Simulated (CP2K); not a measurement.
# C2H4O (oxirane): PM6

Aim: the vertical electron affinity of C2H4O (oxirane) at PM6, from 2 runs. 

The calculation is run with CP2K 2026.2.

4 further runs of the same task are left out: 4 that didn't finish.

**What was measured.**

NIST CCCBDB quotes, for the gas: dipole moment 1.89 D.

The results are compared with them further down.

### Step 1. The molecule

C2H4O: 7 atoms, total charge 0, spin state singlet. As SMILES, `C1CO1`. Geometry: relaxed at PBE0-D4/def2-TZVP.

Bond lengths: C1–C2 1.458 Å, C1–O3 1.416 Å, C2–O3 1.416 Å, C1–H4 1.087 Å, C1–H5 1.087 Å, C2–H6 1.087 Å, C2–H7 1.087 Å. Some angles: C1–C2–O3 59.0°, C2–C1–O3 59.0°, C1–O3–C2 62.0°, C1–C2–H6 119.5°, C1–C2–H7 119.5°, O3–C2–H6 115.3°, O3–C2–H7 115.3°, C2–C1–H4 119.5°, C2–C1–H5 119.5°, O3–C1–H4 115.3°.

### Step 2. A single-point energy at PM6

molecule.xyz

```xyz
7

C     -0.604500    -0.272900    -0.303700
C      0.650000     0.164200     0.297000
O     -0.339900     1.100600    -0.086300
H     -0.619200    -0.584700    -1.344900
H     -1.378400    -0.703100     0.326900
H      0.797000     0.054800     1.368500
H      1.556200     0.173200    -0.303300
```

molecule.inp

```
&GLOBAL
    PROJECT molecule
    RUN_TYPE ENERGY
    PRINT_LEVEL MEDIUM
&END GLOBAL

&FORCE_EVAL
    METHOD Quickstep
    &DFT
        &QS
            METHOD PM6
            EPS_DEFAULT 1.0E-10
            &SE
                &COULOMB
                    CUTOFF [angstrom] 50
                    RC_RANGE [angstrom] 0
                &END COULOMB
                &EXCHANGE
                    CUTOFF [angstrom] 50
                    RC_RANGE [angstrom] 0
                &END EXCHANGE
            &END SE
        &END QS
        &POISSON
            PERIODIC NONE
            POISSON_SOLVER ANALYTIC
        &END POISSON
        &SCF
            SCF_GUESS ATOMIC
            EPS_SCF 1.0E-06
            MAX_SCF 80
            &DIAGONALIZATION
                ALGORITHM STANDARD
            &END DIAGONALIZATION
            &MIXING
                METHOD DIRECT_P_MIXING
                ALPHA 0.4
            &END MIXING
        &END SCF
        &PRINT
            &MOMENTS
                PERIODIC F
                REFERENCE COM
                MAX_MOMENT 1
            &END MOMENTS
            &MO ON
                ENERGIES T
                OCCUPATION_NUMBERS T
                NDIGITS 6
                &EACH
                    QS_SCF 0
                &END EACH
                ADD_LAST NUMERIC
            &END MO
            &HIRSHFELD OFF
            &END HIRSHFELD
        &END PRINT
    &END DFT
    &SUBSYS
        &CELL
            ABC 10.9 9.8 10.7
            PERIODIC NONE
        &END CELL
        &TOPOLOGY
            COORD_FILE_NAME molecule.xyz
            COORD_FILE_FORMAT XYZ
            &CENTER_COORDINATES
            &END CENTER_COORDINATES
        &END TOPOLOGY
    &END SUBSYS
&END FORCE_EVAL
```

The run is started by

```console
$ OMP_NUM_THREADS=1 cp2k.psmp -i molecule.inp > molecule.out 2>&1
```

The program printed:

```text
CP2K| version string:                                       CP2K version 2026.2
[...]
 GLOBAL| Method name                                                        CP2K
[...]
 GLOBAL| Run type                                                         ENERGY
[...]
                             - Atoms:                                          7
[...]
                             - Spherical basis functions:                     16
[...]
 Number of electrons:                                                         18
[...]
     1 P_Mix/Diag. 0.40E+00    0.0     0.78908259       -16.9152980435 -1.69E+01
[...]
    15 DIIS/Diag.  0.25E-06    0.0     0.00000058       -21.6549656192 -1.45E-10
  *** SCF run converged in    15 steps ***
  Core-core repulsion energy [eV]:                            967.48968244146533
  Core Hamiltonian energy [eV]:                              -964.59729223958823
  Two-electron integral energy [eV]:                        -1184.30794413141211
  Electronic energy [eV]:                                   -1556.75126430529440
  Total energy [eV]:                                         -589.26158186382895
  Atomic reference energy [eV]:                               588.95934037273184
  Heat of formation [kcal/mol]:                                -6.96985491445193
[...]
 SE_DIPOLE| Moment [Debye]         -0.66288993       2.11099867      -0.15171095
 SE_DIPOLE| Derivative [a.u.]       0.00000000       0.00000000       0.00000000
 ENERGY| Total FORCE_EVAL ( QS ) energy [hartree]            -21.654965619172383
[...]
```

Run time: 0.2 s. Hardware: 1 thread of Arm Neoverse V2, shared host.

### Step 3. The doublet anion at the same level

molecule.xyz is that of step 2.

job.inp

```
&FORCE_EVAL
 METHOD Quickstep
 &DFT
  CHARGE -1
  MULTIPLICITY 2
  LSD T
  &QS
   METHOD PM6
   EPS_DEFAULT 1.0E-10
   &SE
    &COULOMB
     CUTOFF [angstrom] 50
     RC_RANGE [angstrom] 0
    &END COULOMB
    &EXCHANGE
     CUTOFF [angstrom] 50
     RC_RANGE [angstrom] 0
    &END EXCHANGE
   &END SE
  &END QS
  &POISSON
   PERIODIC NONE
   POISSON_SOLVER ANALYTIC
  &END POISSON
  &SCF
   SCF_GUESS ATOMIC
   EPS_SCF 1.0E-06
   MAX_SCF 40
   &OT ON
    MINIMIZER CG
    PRECONDITIONER FULL_SINGLE_INVERSE
   &END OT
   &OUTER_SCF
    EPS_SCF 1.0E-06
    MAX_SCF 10
   &END OUTER_SCF
  &END SCF
  &PRINT
   &MOMENTS
    PERIODIC F
    REFERENCE COM
    MAX_MOMENT 1
   &END MOMENTS
   &MO_CUBES
    NLUMO 3
    NHOMO -1
    WRITE_CUBE F
   &END MO_CUBES
   &HIRSHFELD OFF
   &END HIRSHFELD
  &END PRINT
 &END DFT
 &SUBSYS
  &CELL
   ABC [angstrom] 10.9 9.8 10.7
   PERIODIC NONE
  &END CELL
  &TOPOLOGY
   COORD_FILE_NAME molecule.xyz
   COORD_FILE_FORMAT XYZ
   &CENTER_COORDINATES
   &END CENTER_COORDINATES
  &END TOPOLOGY
 &END SUBSYS
&END FORCE_EVAL

&GLOBAL
 PROJECT job
 RUN_TYPE ENERGY
 PRINT_LEVEL MEDIUM
&END GLOBAL
```

The run is started by

```console
$ OMP_NUM_THREADS=1 cp2k.psmp -i job.inp > job.out 2>&1
```

The program printed:

```text
CP2K| version string:                                       CP2K version 2026.2
[...]
 GLOBAL| Method name                                                        CP2K
[...]
 GLOBAL| Run type                                                         ENERGY
[...]
                             - Atoms:                                          7
[...]
                             - Spherical basis functions:                     16
[...]
 Number of electrons:                                                         10
[...]
     1 OT CG       0.80E-01    0.0     0.18633182       -17.7411367097 -1.77E+01
[...]
    34 OT CG       0.77E+00    0.0     0.00000075       -21.5889328959 -1.24E-10
  *** SCF run converged in    34 steps ***
  Core-core repulsion energy [eV]:                            967.48968244146533
  Core Hamiltonian energy [eV]:                              -998.37140218545096
  Two-electron integral energy [eV]:                        -1113.16604067976095
  Electronic energy [eV]:                                   -1554.95442252533144
  Total energy [eV]:                                         -587.46474008386610
  Atomic reference energy [eV]:                               588.95934037273184
  Heat of formation [kcal/mol]:                                34.46630418171497
[...]
 SE_DIPOLE| Moment [Debye]         -0.76231778       2.40048921      -0.17625638
 SE_DIPOLE| Derivative [a.u.]       0.00000000       0.00000000       0.00000000
 *** WARNING in qs_scf_post_se.F:140 :: Printing of MO cube files not ***
 *** implemented for Semi-Empirical method.                           ***
 ENERGY| Total FORCE_EVAL ( QS ) energy [hartree]            -21.588932895903518
[...]
```

Wall time 1.2 s (1 thread of Arm Neoverse V2, shared host).

### Step 4. Results

At PM6:

| quantity | value |
| --- | --- |
| singlet C2H4O: total energy | -21.65497 Eh |
| singlet C2H4O: dipole moment | 2.22 D |
| singlet C2H4O: HOMO energy | -10.32 eV |
| singlet C2H4O: heat of formation | -7.0 kcal/mol |
| doublet anion: total energy | -21.58893 Eh |
| doublet anion: heat of formation | 34.5 kcal/mol |
| vertical electron affinity (to the doublet anion) | -1.797 eV |

What this shows: The anion lies 1.80 eV (173 kJ/mol) above the neutral: the electron isn't bound at this level. Experiment gives 1.89 D for the dipole moment (NIST CCCBDB), so the computed value is 0.33 D (17 %) too high.
